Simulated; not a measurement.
According to plane-wave PAW r²SCAN, Ni in the fcc (Cu type) structure (Fm-3m) relaxes to a = 3.479 Å. Ni has 12 nearest neighbours from 2.46 Å (cuboctahedral).

Electronic character: metallic (no gap). The magnetic state found is ferromagnetic.

Measured, for comparison: a (Å) 3.508 [static lattice; 0 K; as given in Daniel Mejia-Rodriguez, S. B. Trickey, Physical review. B. (2018), arXiv:1807.09216] against 3.479. The calculation is for a static lattice.

The cell was relaxed with r²SCAN under the symmetry of its start. The final state is ferromagnetic, chosen from 3 collinear starts compared on coarse meshes (ties went to the first, and starts can fall back to one state), not a proven ground state. Textbook magnetic order: ferromagnetic. Other orbital occupations within this spin state were not tried. For itinerant 3d metals, meta-GGAs of the SCAN family and hybrids are commonly reported to give too large moments.

Potentials: the later of the program's two PAW sets.
